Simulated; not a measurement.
# BSiH (singlet): one geometry, many settings

What do other methods and options give for BSiH (singlet) at this geometry, and how long do they take?

Program: an electronic-structure code, Gaussian basis. Level of theory: the settings change from run to run. These are calculated values, not measurements.

14 further runs of the same task are left out: 5 that didn't finish, 9 set aside as unsound or not needed.

## 1. The geometry

The geometry is a PBE0/def2-TZVP stationary point (not a proven minimum).

3 atoms, charge 0, spin multiplicity 1.

Atoms are counted from 1 here; the program's logs count them from 0.

Bond lengths: Si1–B2 1.895 Å, B2–H3 1.186 Å. Angles: Si1–B2–H3 180.0°.

Coordinates:

```xyz
3
BHSi
Si    0.0000    0.0000    1.6588
B     0.0000    0.0000   -0.2364
H     0.0000    0.0000   -1.4224
```

## 2. CASCI(2,2)/6-31G

The input, in.yaml:

```yaml
crystal:
  periodic: [false, false, false]
  atoms:
    - {symbol: Si, position_ang: [0.000000, 0.000000, 1.658754]}
    - {symbol: B, position_ang: [0.000000, 0.000000, -0.236394]}
    - {symbol: H, position_ang: [0.000000, 0.000000, -1.422360]}
basis:
  gaussian: {orbitals: 6-31G}
correlation: {active_space: {window: {electrons: 2, orbitals: 2}, fixed_orbitals: true}}
output: {forces: true}
```

Run with:

```console
> dft run in.yaml --threads 1 --pin off --events-out ev --progress --plain --max-ram 2393MiB
```

Output:

```text
Functional definition: HF
  name "HF"
  cite "Fock, Z. Phys. 61, 126 (1930) doi:10.1007/BF01340294"
  parent pbe
  exchange = exact_x
  correlation = 0
298 factors; integrals over basis functions are off by at most 2.5e-4 eV
mean field evaluation 1: about -8543.7944 eV, gradient 8.6e0 eV
mean field evaluation 2: about -8543.7953 eV, gradient 8.6e0 eV
mean field evaluation 4: about -8544.2781 eV, gradient 1.1e0 eV
mean field evaluation 8: about -8544.2877 eV, gradient 1.4e-3 eV
mean field evaluation 16: about -8539.3041 eV, gradient 2.4e-3 eV
mean field evaluation 32: about -8539.6890 eV, gradient 2.7e0 eV
mean field -8544.28773863 eV, -313.9967828683 hartree, gradient 4.2e-6 eV, S^2 0.000000; 5 other end points of the search recorded, 0 dependent functions left out
reference -8544.28773863 eV, -313.9967828683 hartree; 10, 10 occupied and 14, 14 virtual orbitals, 298 factors
state -8544.48930992 eV, -314.0041904766 hartree
the calculation of the forces begins
Total energy: -8544.48930992 eV, -314.0041904766 hartree
Atom 0 at     0.000000     0.000000     1.658754 Å, force    -0.000000     0.000000     0.594444 eV/Å
Atom 1 at     0.000000     0.000000    -0.236394 Å, force     0.000000    -0.000000    -0.914110 eV/Å
Atom 2 at     0.000000     0.000000    -1.422360 Å, force     0.000000    -0.000000     0.319667 eV/Å
Dipole moment:     0.000000    -0.000000    -0.356302 e Å
```

Run time: 1.4 s. Hardware: 1 thread of Intel Xeon at 2.50GHz, shared host.

From the report: 2 determinants; active occupations 1.00, 1.00.

## 3. MP2 on UHF/6-31G

in.yaml, as its differences from that of step 2:

```diff
@@ -8,3 +8,4 @@
   gaussian: {orbitals: 6-31G}
-correlation: {active_space: {window: {electrons: 2, orbitals: 2}, fixed_orbitals: true}}
+magnetization: {spin_polarized: true, initial_magnetization: 0}
+correlation: {method: mp2, electrons: outside_noble_gas}
 output: {forces: true}
```

Same command.

Output, cut to the lines that bear on the results:

```text
Functional definition: HF
  name "HF"
  cite "Fock, Z. Phys. 61, 126 (1930) doi:10.1007/BF01340294"
  parent pbe
[...]
298 factors; integrals over basis functions are off by at most 2.5e-4 eV
[...]
mean field -8545.01959500 eV, -314.0236780941 hartree, gradient 9.1e-7 eV, S^2 1.000002; 23 other end points of the search recorded, 0 dependent functions left out
6 core orbitals not correlated: weight in the atoms' cores, before any rotation towards them, 1.000 or more for the frozen orbitals, at most 0.000 for the correlated occupied ones
reference -8545.01959500 eV, -314.0236780941 hartree; 4, 4 occupied and 14, 14 virtual orbitals, 298 factors
second order -2.11698586 eV of doubles, -0.00000000 eV of singles
[...]
Total energy: -8547.13658087 eV, -314.1014758896 hartree
Atom 0 at     0.000000     0.000000     1.658754 Å, force    -0.000000     0.000000     0.876264 eV/Å
Atom 1 at     0.000000     0.000000    -0.236394 Å, force     0.000000    -0.000000    -0.792602 eV/Å
Atom 2 at     0.000000     0.000000    -1.422360 Å, force     0.000000    -0.000000    -0.083662 eV/Å
Dipole moment:    -0.000000     0.000000    -0.236055 e Å
```

Wall time 6 s (1 thread of Intel Xeon at 2.50GHz, shared host).

From the report: ⟨S²⟩ of the determinant 1.000 (pure singlet: 0.00). The determinant is far from a pure spin state, so its energy mixes those of several spin states (harmless only where they are near-degenerate, as at dissociation).

## 4. CISD/aug-cc-pVDZ

The input, in.yaml:

```yaml
crystal:
  periodic: [false, false, false]
  atoms:
    - {symbol: Si, position_ang: [0.000000, 0.000000, 1.658754]}
    - {symbol: B, position_ang: [0.000000, 0.000000, -0.236394]}
    - {symbol: H, position_ang: [0.000000, 0.000000, -1.422360]}
basis:
  gaussian: {orbitals: aug-cc-pVDZ}
correlation: {active_space: {ras: {orbitals: [4, 0, 49], electrons: 8, max_holes: 2, max_particles: 2}, fixed_orbitals: true}}
output: {forces: true}
```

Same command.

Output, cut to the lines that bear on the results:

```text
Functional definition: HF
  name "HF"
  cite "Fock, Z. Phys. 61, 126 (1930) doi:10.1007/BF01340294"
  parent pbe
[...]
595 factors; integrals over basis functions are off by at most 9.8e-4 eV
[...]
mean field -8545.61030214 eV, -314.0453861811 hartree, gradient 8.5e-7 eV, S^2 0.000000; 5 other end points of the search recorded, 0 dependent functions left out
reference -8545.61030214 eV, -314.0453861811 hartree; 10, 10 occupied and 49, 49 virtual orbitals, 595 factors
state -8550.19501895 eV, -314.2138714160 hartree
[...]
Total energy: -8550.19501895 eV, -314.2138714160 hartree
Atom 0 at     0.000000     0.000000     1.658754 Å, force     0.000000     0.000000     0.523933 eV/Å
Atom 1 at     0.000000     0.000000    -0.236394 Å, force    -0.000000    -0.000000    -0.339987 eV/Å
Atom 2 at     0.000000     0.000000    -1.422360 Å, force     0.000000     0.000000    -0.183946 eV/Å
Dipole moment:     0.000000     0.000000    -0.146679 e Å
```

Run time: 12 s. Hardware: 1 thread of Intel Xeon at 2.50GHz, shared host; peak memory 0.29 GiB.

From the report: 15,173 determinants.

## 5. MP2 on RHF/def2-SVPD

The input, in.yaml:

```yaml
crystal:
  periodic: [false, false, false]
  atoms:
    - {symbol: Si, position_ang: [0.000000, 0.000000, 1.658754]}
    - {symbol: B, position_ang: [0.000000, 0.000000, -0.236394]}
    - {symbol: H, position_ang: [0.000000, 0.000000, -1.422360]}
basis:
  gaussian: {orbitals: def2-SVPD}
magnetization: {spin_polarized: false}
correlation: {method: mp2, electrons: valence}
scf: {lower_state_search: off}
```

Same command.

Output, cut to the lines that bear on the results:

```text
Functional definition: HF
  name "HF"
  cite "Fock, Z. Phys. 61, 126 (1930) doi:10.1007/BF01340294"
  parent pbe
[...]
510 factors; integrals over basis functions are off by at most 8.6e-4 eV
[...]
mean field -8542.40542774 eV, -313.9276092192 hartree, gradient 1.1e-6 eV, S^2 0.000000; 0 other end points of the search recorded, 0 dependent functions left out
6 core orbitals not correlated: weight in the atoms' cores, before any rotation towards them, 1.000 or more for the frozen orbitals, at most 0.000 for the correlated occupied ones
reference -8542.40542774 eV, -313.9276092192 hartree; 4, 4 occupied and 42, 42 virtual orbitals, 510 factors
second order -3.99855620 eV of doubles, -0.00000000 eV of singles
Total energy: -8546.40398394 eV, -314.0745534491 hartree
Checks for a lower state left out: stability, starts, cluster_reference, orbital_swaps, neighbouring_geometries, increment
```

Run time: 0.82 s. Hardware: 1 thread of Intel Xeon at 2.50GHz, shared host.

## 6. CISD/cc-pVTZ

The input, in.yaml:

```yaml
crystal:
  periodic: [false, false, false]
  atoms:
    - {symbol: Si, position_ang: [0.000000, 0.000000, 1.658754]}
    - {symbol: B, position_ang: [0.000000, 0.000000, -0.236394]}
    - {symbol: H, position_ang: [0.000000, 0.000000, -1.422360]}
basis:
  gaussian: {orbitals: cc-pVTZ}
correlation: {active_space: {ras: {orbitals: [4, 0, 68], electrons: 8, max_holes: 2, max_particles: 2}, fixed_orbitals: true}}
accuracy: high
scf: {lower_state_search: light}
```

The command is unchanged.

Output:

```text
Functional definition: HF
  name "HF"
  cite "Fock, Z. Phys. 61, 126 (1930) doi:10.1007/BF01340294"
  parent pbe
  exchange = exact_x
  correlation = 0
1121 factors; integrals over basis functions are off by at most 3.8e-9 eV
mean field evaluation 1: about -8545.2995 eV, gradient 1.0e1 eV
mean field evaluation 2: about -8545.3010 eV, gradient 1.0e1 eV
mean field evaluation 4: about -8545.9344 eV, gradient 1.2e0 eV
mean field evaluation 8: about -8545.9418 eV, gradient 1.1e-3 eV
mean field evaluation 16: about -8545.9449 eV, gradient 6.8e-1 eV
mean field -8545.94177280 eV, -314.0575675029 hartree, gradient 1.6e-8 eV, S^2 0.000000; 2 other end points of the search recorded, 0 dependent functions left out
reference -8545.94177280 eV, -314.0575675029 hartree; 10, 10 occupied and 68, 68 virtual orbitals, 1121 factors
state -8551.13714114 eV, -314.2484937681 hartree
Total energy: -8551.13714114 eV, -314.2484937681 hartree
```

Wall time 11 s (1 thread of Intel Xeon at 2.50GHz, shared host).

From the report: 28,117 determinants.

## 7. BCCD(T) on RHF/cc-pVTZ

The input, in.yaml:

```yaml
crystal:
  periodic: [false, false, false]
  atoms:
    - {symbol: Si, position_ang: [0.000000, 0.000000, 1.658754]}
    - {symbol: B, position_ang: [0.000000, 0.000000, -0.236394]}
    - {symbol: H, position_ang: [0.000000, 0.000000, -1.422360]}
basis:
  gaussian: {orbitals: cc-pVTZ}
magnetization: {spin_polarized: false}
correlation: {method: bccd_t, electrons: outside_noble_gas}
scf: {lower_state_search: off}
```

The command is unchanged.

Output, cut to the lines that bear on the results:

```text
Functional definition: HF
  name "HF"
  cite "Fock, Z. Phys. 61, 126 (1930) doi:10.1007/BF01340294"
  parent pbe
[...]
458 factors; integrals over basis functions are off by at most 1.6e-3 eV
[...]
mean field -8545.94177245 eV, -314.0575674903 hartree, gradient 6.3e-6 eV, S^2 0.000000; 0 other end points of the search recorded, 0 dependent functions left out
6 core orbitals not correlated: weight in the atoms' cores, before any rotation towards them, 1.000 or more for the frozen orbitals, at most 0.000 for the correlated occupied ones
reference -8545.94177245 eV, -314.0575674903 hartree; 4, 4 occupied and 68, 68 virtual orbitals, 458 factors
second order -4.71801836 eV of doubles, -0.00000000 eV of singles
cycle   1  -5.32167871 eV  change   -6.0e-1 eV  update   8.0e-2
[...]
cycle  14  -5.64535149 eV  change    4.4e-6 eV  update   1.9e-6
perturbative correction -0.29978958 eV, -0.0110170639 hartree
Total energy: -8551.88691352 eV, -314.2760473947 hartree
Checks for a lower state left out: stability, starts, cluster_reference, orbital_swaps, neighbouring_geometries, increment
```

Run time: 4.8 s. Hardware: 1 thread of Intel Xeon at 2.50GHz, shared host.

From the report: correlation -5.9451 eV; largest double amplitude 0.14.

## 8. HF/def2-mTZVP

in.yaml, as its differences from that of step 7:

```diff
@@ -7,5 +7,5 @@
 basis:
-  gaussian: {orbitals: cc-pVTZ}
+  gaussian: {orbitals: def2-mTZVP}
 magnetization: {spin_polarized: false}
-correlation: {method: bccd_t, electrons: outside_noble_gas}
-scf: {lower_state_search: off}
+hamiltonian: {xc: hf}
+output: {orbitals: {seedname: orbitals}}
```

The command is unchanged.

Output:

```text
Functional definition: HF
  name "HF"
  cite "Fock, Z. Phys. 61, 126 (1930) doi:10.1007/BF01340294"
  parent pbe
  exchange = exact_x
  correlation = 0
393 factors; integrals over basis functions are off by at most 1.0e-3 eV
mean field evaluation 1: about -8544.9854 eV, gradient 9.8e0 eV
mean field evaluation 2: about -8544.9847 eV, gradient 9.8e0 eV
mean field evaluation 4: about -8545.5836 eV, gradient 1.2e0 eV
mean field evaluation 8: about -8545.5912 eV, gradient 7.3e-4 eV
mean field evaluation 16: about -8545.5270 eV, gradient 3.3e0 eV
mean field -8545.59124844 eV, -314.0446859705 hartree, gradient 1.2e-5 eV, S^2 0.000000; 0 other end points of the search recorded, 0 dependent functions left out
reference -8545.59124844 eV, -314.0446859705 hartree; 10, 10 occupied and 34, 34 virtual orbitals, 393 factors
Total energy: -8545.59124844 eV, -314.0446859705 hartree
```

Wall time 0.89 s (1 thread of Intel Xeon at 2.50GHz, shared host).

## 9. CCSD(T) on RHF/cc-pVTZ

in.yaml, as its differences from that of step 8:

```diff
@@ -7,5 +7,5 @@
 basis:
-  gaussian: {orbitals: def2-mTZVP}
+  gaussian: {orbitals: cc-pVTZ, point_charges: [{charge: -1.00, position_ang: [4.011, -0.602, -0.626]}]}
 magnetization: {spin_polarized: false}
-hamiltonian: {xc: hf}
-output: {orbitals: {seedname: orbitals}}
+correlation: {method: ccsd_t, electrons: outside_noble_gas}
+scf: {omitted_lower_state_checks: [cluster_reference]}
```

Launched as before.

Output, cut to the lines that bear on the results:

```text
Functional definition: HF
  name "HF"
  cite "Fock, Z. Phys. 61, 126 (1930) doi:10.1007/BF01340294"
  parent pbe
[...]
458 factors; integrals over basis functions are off by at most 1.6e-3 eV
[...]
mean field -8546.28230305 eV, -314.0700817589 hartree, gradient 3.1e-6 eV, S^2 0.000000; 7 other end points of the search recorded, 0 dependent functions left out; unrestricted orbitals would lower it
6 core orbitals not correlated: weight in the atoms' cores, before any rotation towards them, 1.000 or more for the frozen orbitals, at most 0.000 for the correlated occupied ones
reference -8546.28230305 eV, -314.0700817589 hartree; 4, 4 occupied and 68, 68 virtual orbitals, 458 factors
second order -4.69311965 eV of doubles, -0.00000000 eV of singles
cycle   1  -5.28154962 eV  change   -5.9e-1 eV  update   8.0e-2
[...]
cycle  14  -5.62002252 eV  change    2.4e-6 eV  update   1.3e-6
perturbative correction -0.28389100 eV, -0.0104328019 hartree
Total energy: -8552.18621657 eV, -314.2870465789 hartree
Checks for a lower state left out: cluster_reference
```

Run time: 7 s. Hardware: 1 thread of Intel Xeon at 2.50GHz, shared host.

From the report: correlation -5.9039 eV; T1 0.018; largest double amplitude 0.14.

## 10. BCCD(T) on UHF/aug-cc-pVDZ

The input, in.yaml:

```yaml
crystal:
  periodic: [false, false, false]
  atoms:
    - {symbol: Si, position_ang: [0.000000, 0.000000, 1.658754]}
    - {symbol: B, position_ang: [0.000000, 0.000000, -0.236394]}
    - {symbol: H, position_ang: [0.000000, 0.000000, -1.422360]}
basis:
  gaussian: {orbitals: aug-cc-pVDZ}
magnetization: {spin_polarized: true, initial_magnetization: 0}
correlation: {method: bccd_t, electrons: outside_noble_gas, diis_vectors: 12}
scf: {lower_state_search: light}
output: {forces: true}
```

The command is unchanged.

Output, cut to the lines that bear on the results:

```text
Functional definition: HF
  name "HF"
  cite "Fock, Z. Phys. 61, 126 (1930) doi:10.1007/BF01340294"
  parent pbe
[...]
595 factors; integrals over basis functions are off by at most 9.8e-4 eV
[...]
mean field -8546.52876083 eV, -314.0791389152 hartree, gradient 1.0e-6 eV, S^2 1.016342; 22 other end points of the search recorded, 0 dependent functions left out
determinant -8546.52876083 eV, -314.0791389152 hartree, with singles and doubles -8551.08462143 eV, -314.2465637042 hartree
determinant -8545.66892389 eV, -314.0475404904 hartree, with singles and doubles -8550.58570213 eV, -314.2282287579 hartree
determinant -8545.61030214 eV, -314.0453861811 hartree, with singles and doubles -8550.61593728 eV, -314.2293398795 hartree
determinant -8544.61313544 eV, -314.0087409807 hartree, with singles and doubles -8549.26682812 eV, -314.1797610324 hartree
[...]
reference -8546.52876083 eV, -314.0791389152 hartree; 4, 4 occupied and 49, 49 virtual orbitals, 595 factors
second order -3.61793230 eV of doubles, -0.00000000 eV of singles
cycle   1  -4.54427174 eV  change    4.6e-3 eV  update   5.6e-3
[...]
cycle  13  -4.54401488 eV  change    5.8e-8 eV  update   1.5e-7
perturbative correction -0.22393664 eV, -0.0082295196 hartree
WARN: the results are in doubt because among natural orbitals full CI differs from the method by +0.589 eV
[...]
Total energy: -8551.29671235 eV, -314.2543579017 hartree
Atom 0 at     0.000000     0.000000     1.658754 Å, force     0.000000     0.000000     0.385919 eV/Å
Atom 1 at     0.000000     0.000000    -0.236394 Å, force    -0.000000    -0.000000    -0.048575 eV/Å
Atom 2 at     0.000000     0.000000    -1.422360 Å, force     0.000000    -0.000000    -0.337345 eV/Å
Dipole moment:    -0.000000    -0.000000    -0.135825 e Å
In doubt: among natural orbitals full CI differs from the method by +0.589 eV
```

Run time: 59 s. Hardware: 1 thread of Intel Xeon at 2.50GHz, shared host; peak memory 0.35 GiB.

From the report: ⟨S²⟩ of the determinant 1.016 (pure singlet: 0.00); correlation -4.7680 eV; largest double amplitude 0.11. The determinant is far from a pure spin state, so its energy mixes those of several spin states (harmless only where they are near-degenerate, as at dissociation). The program marks this result as in doubt; its last lines say why.

## 11. All runs side by side

 † marks a result that the program doubts.

```
                                         level         correlated  functions  energy (eV)    time
                              CASCI(2,2)/6-31G                            24   -8544.4893   1.4 s
                              MP2 on UHF/6-31G  outside noble gas         24   -8547.1366     6 s
                              CISD/aug-cc-pVDZ  outside noble gas         59   -8550.1950    12 s
                          MP2 on RHF/def2-SVPD            valence         52   -8546.4040  0.82 s
                                  CISD/cc-pVTZ  outside noble gas         78   -8551.1371    11 s
                        BCCD(T) on RHF/cc-pVTZ  outside noble gas         78   -8551.8869   4.8 s
                                 HF/def2-mTZVP                            44   -8545.5912  0.89 s
CCSD(T) on RHF/cc-pVTZ (beside a point charge)  outside noble gas         78   -8552.1862     7 s
                  BCCD(T) on UHF/aug-cc-pVDZ †  outside noble gas         59   -8551.2967    59 s
```

## 12. Results

```
quantity                               value
    runs                                   9
quickest        MP2 on RHF/def2-SVPD, 0.82 s
 slowest  BCCD(T) on UHF/aug-cc-pVDZ †, 59 s
```

What this shows: Total energies in different bases, with other cores or another treatment of relativity can't be set against each other. BCCD(T) on UHF/aug-cc-pVDZ † took 72 times as long as MP2 on RHF/def2-SVPD; the jobs differ in more than the method.
